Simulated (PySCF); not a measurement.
CH3F, triplet, at the geometry of the source list (a higher spin typed on purpose: for a closed-shell molecule this is an excited state) (in this run its highest filled SCF level lies above zero, so its values depend strongly on the basis, on diffuse functions most of all); PBE/cc-pVDZ in PySCF.

The PySCF input:
```python
from pyscf import gto, scf, dft

mol = gto.M(
    atom='''
C    -0.06860000    0.01030000    0.00720000
F     1.27240000   -0.19110000   -0.13290000
H    -0.32610000   -0.14440000    1.05580000
H    -0.29090000    1.03300000   -0.30030000
H    -0.58680000   -0.70780000   -0.62980000
''',
    basis='cc-pvdz',
    spin=2,
    verbose=4,
)

mf = dft.UKS(mol)
mf.xc = 'pbe'
mf.kernel()
```

The log (banner, timings and long lists left out):

```
PySCF version 2.14.0

[INPUT] verbose = 4
[INPUT] num. atoms = 5
[INPUT] num. electrons = 18
[INPUT] charge = 0
[INPUT] spin (= nelec alpha-beta = 2S) = 2
[INPUT] symmetry False subgroup None
[INPUT] Mole.unit = angstrom
[INPUT] Symbol           X                Y                Z      unit          X                Y                Z       unit  Magmom
[INPUT]  1 C     -0.068600000000   0.010300000000   0.007200000000 AA   -0.129635212145   0.019464179083   0.013606028097 Bohr   0.0
[INPUT]  2 F      1.272400000000  -0.191100000000  -0.132900000000 AA    2.404487520897  -0.361126662404  -0.251144601955 Bohr   0.0
[INPUT]  3 H     -0.326100000000  -0.144400000000   1.055800000000 AA   -0.616239689221  -0.272876452387   1.995172842316 Bohr   0.0
[INPUT]  4 H     -0.290900000000   1.033000000000  -0.300300000000 AA   -0.549721329636   1.952087086676  -0.567484755207 Bohr   0.0
[INPUT]  5 H     -0.586800000000  -0.707800000000  -0.629800000000 AA   -1.108891289895  -1.337548150967  -1.190149513251 Bohr   0.0

nuclear repulsion = 37.7476420864352
number of shells = 19
number of NR pGTOs = 73
number of NR cGTOs = 43
basis = cc-pvdz
ecp = {}

******** <class 'pyscf.dft.uks.UKS'> ********
method = UKS
initial guess = minao
damping factor = 0
level_shift factor = 0
DIIS = <class 'pyscf.scf.diis.CDIIS'>
diis_start_cycle = 1
diis_space = 8
diis_damp = 0
SCF conv_tol = 1e-09
SCF conv_tol_grad = None
SCF max_cycles = 50
direct_scf = True
direct_scf_tol = 1e-13
number electrons alpha = 10  beta = 8
XC library pyscf.dft.libxc version 7.1.2
    S. Lehtola, C. Steigemann, M. J. T. Oliveira, and M. A. L. Marques,  SoftwareX 7, 1–5 (2018)
XC functionals = pbe
    J. P. Perdew, K. Burke, and M. Ernzerhof,  Phys. Rev. Lett. 77, 3865 (1996)
    J. P. Perdew, K. Burke, and M. Ernzerhof,  Phys. Rev. Lett. 78, 1396 (1997)
    J. P. Perdew, K. Burke, and M. Ernzerhof,  Phys. Rev. Lett. 77, 3865 (1996)
    J. P. Perdew, K. Burke, and M. Ernzerhof,  Phys. Rev. Lett. 78, 1396 (1997)
radial grids:
    Treutler-Ahlrichs [JCP 102, 346 (1995); DOI:10.1063/1.469408] (M4) radial grids

becke partition: Becke, JCP 88, 2547 (1988); DOI:10.1063/1.454033
pruning grids: <function nwchem_prune>
grids dens level: 3
symmetrized grids: False
atomic radii adjust function: <function treutler_atomic_radii_adjust>
small_rho_cutoff = 0
Set gradient conv threshold to 3.16228e-05
tot grids = 57808
init E= -139.597517144989

cycle= 1 E= -139.228944543635  delta_E= 0.369  |g|= 0.164  |ddm|= 3.36

cycle= 2 E= -139.172814636843  delta_E= 0.0561  |g|= 0.362  |ddm|=  3.8

cycle= 3 E= -139.23658603128  delta_E= -0.0638  |g|= 0.101  |ddm|= 3.17

cycle= 4 E= -139.233493684472  delta_E= 0.00309  |g|= 0.113  |ddm|= 0.965

cycle= 5 E= -139.237667199227  delta_E= -0.00417  |g|= 0.0866  |ddm|=  1.1

cycle= 6 E= -139.240578660203  delta_E= -0.00291  |g|= 0.0505  |ddm|= 0.693

cycle= 7 E= -139.235489175654  delta_E= 0.00509  |g|= 0.0942  |ddm|= 0.926

cycle= 8 E= -139.241493519264  delta_E= -0.006  |g|= 0.0379  |ddm|= 0.789

cycle= 9 E= -139.241689964136  delta_E= -0.000196  |g|= 0.0356  |ddm|= 0.0947

cycle= 10 E= -139.241919457591  delta_E= -0.000229  |g|= 0.0331  |ddm|= 0.139

cycle= 11 E= -139.242390916347  delta_E= -0.000471  |g|= 0.0243  |ddm|= 0.186

cycle= 12 E= -139.242824834146  delta_E= -0.000434  |g|= 0.0124  |ddm|= 0.369

cycle= 13 E= -139.242859830554  delta_E= -3.5e-05  |g|= 0.0106  |ddm|= 0.0509

cycle= 14 E= -139.242887154323  delta_E= -2.73e-05  |g|= 0.00879  |ddm|= 0.0239

cycle= 15 E= -139.242912242322  delta_E= -2.51e-05  |g|= 0.0067  |ddm|= 0.0399

cycle= 16 E= -139.242943760015  delta_E= -3.15e-05  |g|= 0.00176  |ddm|= 0.0608

cycle= 17 E= -139.242945191537  delta_E= -1.43e-06  |g|= 0.00114  |ddm|= 0.00838

cycle= 18 E= -139.242945930423  delta_E= -7.39e-07  |g|= 0.000304  |ddm|= 0.0157

cycle= 19 E= -139.242945998613  delta_E= -6.82e-08  |g|= 7.87e-05  |ddm|= 0.0033

cycle= 20 E= -139.24294600347  delta_E= -4.86e-09  |g|= 9.15e-06  |ddm|= 0.000939

cycle= 21 E= -139.24294600352  delta_E= -4.94e-11  |g|= 4.64e-06  |ddm|= 8.55e-05

Extra cycle  E= -139.242946003269  delta_E= 2.5e-10  |g|= 1.87e-05  |ddm|= 0.000166
converged SCF energy = -139.242946003269  <S^2> = 2.0017307  2S+1 = 3.0011536
```
